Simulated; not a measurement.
In DFT-PBE+D3(BJ) with PAW potentials, Ca in the fcc (Cu type) structure (Fm-3m) relaxes to a = 5.435 Å. Ca has 12 nearest neighbours from 3.84 Å (cuboctahedral).

Electronic character: metallic (no gap).

An equation-of-state fit gives a bulk modulus of 18.3 GPa.

Measured, for comparison: a (Å) 5.553 [static lattice; 0 K; as given in Gábor I. Csonka, John P. Perdew, Adrienn Ruzsinszky et al., Physical Review B (2009), arXiv:0903.4037] against 5.435; B₀ (GPa) 18.6 [static lattice; 0 K; sources disagree; as given in H. Levämäki, M. P. J. Punkkinen, K. Kokko et al., Physical Review B (2014), arXiv:1402.3671] against 18.3. The calculation is for a static lattice.

The PBE+D3(BJ) relaxation kept the symmetry of its start. The pairwise dispersion correction was not fitted to metals.

Potentials: the later of the program's two PAW sets.
